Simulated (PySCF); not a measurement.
# CH3CH2CF(CH3)2: geometry, NMR shifts, spin-spin couplings, electronic excitations and core binding energies

What NMR shifts, spin-spin couplings, electronic excitations and core binding energies should CH3CH2CF(CH3)2 (`CCC(C)(C)F`) show?

Computed with PySCF 2.14.0, with density-fitted response routines of our own, on a single molecule in the gas phase. Atoms count from 0, in the outputs and in this text.

### 1 Starting geometry

17 atoms, charge 0, multiplicity 1; geometry from: MMFF94s.

Bonds of the start (Å): C0–C1 1.52, C1–C2 1.54, C2–C3 1.53, C2–C4 1.53, C2–F5 1.37, C0–H6 1.09, C0–H7 1.09, C0–H8 1.09, C1–H9 1.10, C1–H10 1.10, C3–H11 1.09, C3–H12 1.10, C3–H13 1.10, C4–H14 1.09, C4–H15 1.09, C4–H16 1.10.

### 2 Relaxing the molecule at PBE0-D3(BJ)/def2-SVP

Job settings and geometry (Å):

```
{"job": {"xc": "PBE0", "basis": "def2-SVP", "d3": "d3bj", "grid": 1, "kind": "geom"}, "charge": 0, "multiplicity": 1}
C      2.001287    -0.491051     0.169238
C      0.917884     0.491294    -0.255277
C     -0.474215     0.159676     0.301294
C     -1.476425     1.238814    -0.102082
C     -0.978353    -1.216547    -0.121297
F     -0.396719     0.170860     1.665575
H      2.980416    -0.138220    -0.170770
H      2.038331    -0.592331     1.258328
H      1.838732    -1.480750    -0.267406
H      1.214805     1.484931     0.102915
H      0.886430     0.538894    -1.350401
H     -1.600627     1.289013    -1.188591
H     -2.454624     1.047067     0.352103
H     -1.151865     2.221257     0.257554
H     -0.353809    -2.012541     0.295901
H     -1.001864    -1.319988    -1.210731
H     -1.989384    -1.390377     0.263648
```

The run is started by

```
$ OMP_NUM_THREADS=1 python probes_run.py task.json out
```

The driver reads the jobs from task.json and runs them one after another.

**Question.** This job is followed by: GIAO PBE0/pcSseg-1 NMR shielding, non-relativistic, gas phase; B3LYP/pcJ-1 indirect spin-spin coupling, non-relativistic, gas phase; TDDFT CAM-B3LYP/def2-SVPD, vertical, gas phase, core orbitals frozen in the response; GIAO wB97X-D/pcSseg-2 NMR shielding, non-relativistic, gas phase; delta-SCF UKS SCAN, pcX-2 on the ionised atom, pcseg-1 elsewhere, spin-free X2C. Predict these results of the whole session: point group; rotational constants (main isotopes); ¹³C shifts against TMS (PBE0/pcSseg-1, means over atoms taken as alike); ¹H shifts against TMS (PBE0/pcSseg-1, means over atoms taken as alike); ¹⁹F shifts against CFCl3 (PBE0/pcSseg-1); surface potential, 1st and 99th percentile; largest coupling of the table (B3LYP/pcJ-1); lowest singlet (CAM-B3LYP/def2-SVPD); brightest single state of those computed; lowest triplet; vertical ionisation energy (ΔSCF); C1s binding energies, SCAN/pcX-2; F1s binding energies, SCAN/pcX-2; range of the shift of F5.

The runs gave:

| quantity | value |
| --- | --- |
| point group | C1 |
| rotational constants (main isotopes) | 4.59, 2.63, 2.55 GHz |
| ¹³C shifts against TMS (PBE0/pcSseg-1, means over atoms taken as alike) | 91.5, 36.3, 27.8, 9.1 ppm |
| ¹H shifts against TMS (PBE0/pcSseg-1, means over atoms taken as alike) | 1.32, 1.24, 1.06 ppm |
| ¹⁹F shifts against CFCl3 (PBE0/pcSseg-1) | -181.0 ppm |
| measured, and computed on the same scale | F5 δ -139.2, -181.0 ppm |
| surface potential, 1st and 99th percentile | -1.21 V and 0.78 V |
| largest coupling of the table (B3LYP/pcJ-1) | ¹J(C,F) C2–F5, -218.6 Hz |
| lowest singlet (CAM-B3LYP/def2-SVPD) | 8.76 eV (142 nm), f = 0.013 |
| brightest single state of those computed | state 6, 9.83 eV, f = 0.070 |
| lowest triplet | 8.57 eV |
| vertical ionisation energy (ΔSCF) | 11.18 eV |
| C1s binding energies, SCAN/pcX-2 | C2 292.70, C3 290.68, C1 290.64, C0 290.55 eV |
| F1s binding energies, SCAN/pcX-2 | F5 691.63 eV |
| range of the shift of F5 | -181.0 to -167.4 ppm |

In words: Over 3 steps the energy fell by 0.041 eV; of the close pairs, C2–F5 changed most, 1.367 to 1.399 Å. C2 (fully substituted sp3 carbon bonded to F) lies farthest downfield among carbon, at 91.5 ppm; deshielded by the electronegative neighbour. The one measured ¹⁹F shift is missed by -41.8 ppm (computed less measured, unscaled). Vibration, temperature and solvent are missing from the calculation, and it holds one conformer, so part of the miss against the measured shifts is not the functional's. In the run at B3LYP/pcJ-1, the largest coupling of the table is C2–F5, -218.6 Hz, of which the Fermi-contact term gives -267.0 Hz. Couplings across rotatable bonds belong to this one conformer; where others are populated, the observed values are averages. The lowest singlet, at 8.76 eV, is HOMO→LUMO 0.93 and is weak; of the 10 states computed, the strongest absorption comes from state 6 at 9.83 eV. The lowest triplet lies 0.18 eV below the lowest singlet (triplets in Tamm-Dancoff, singlets in full TDDFT). The orbital energy would give 10.39 eV for ionisation, ΔSCF gives 11.18 eV. The C1s levels kept as sound span 2.14 eV, from C0 (methyl carbon) up to C2 (fully substituted sp3 carbon bonded to F).

**Sources of the measured values.**

From G. Saielli, R. Bini, A. Bagno, Computational 19F NMR. 2. Organic compounds, RSC Adv. 2014, ESI (exp. from Berger-Braun-Kalinowski 1994 and Everett 1995): ¹⁹F shift of F5 against CFCl3 (phase not stated) -139.2 ppm.

Run times: 6 timed runs behind this (inputs of 17 atoms) needed 34 s to 5 min of wall time each (median 62 s), on one thread (processor not recorded). For example: PBE0/pcSseg-1 NMR shielding, 34 s; PBE0-D3(BJ)/def2-SVP geometry optimisation, 43 s; B3LYP/pcJ-1 indirect spin-spin coupling, 71 s; wB97X-D/pcSseg-2 NMR shielding, 1.8 min; TDDFT CAM-B3LYP/def2-SVPD, 5 min. Each time covers all that its run computed.
